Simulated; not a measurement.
Problem. BeTe (zinc blende, F-43m) is relaxed with LDA (plane waves, PAW). What lattice parameters of the conventional cell result?

Solution. a = 5.554 Å.

Problem. Is it a metal or does it have a gap at this level?

Solution. A gap of 1.79 eV, indirect.

Measured, for comparison: gap (eV) 2.80 [temperature not stated; as given in arXiv:1807.05623] against 1.79 (no spin–orbit coupling); a (Å) 5.626 [temperature not stated; as given in Fabio Bernardini, Maria Peressi, Vincenzo Fiorentini, Physical review. B, Condensed matter (2000), arXiv:cond-mat/0007180] against 5.554. The calculation is for a static lattice.

Symmetry was held in the LDA relaxation. Spin–orbit coupling is left out wherever it is not named.

Potentials: the earlier of the program's two PAW sets. The files were generated under PBE; for other functionals the program regenerates the frozen cores, and for LDA and PBEsol the local potential too.
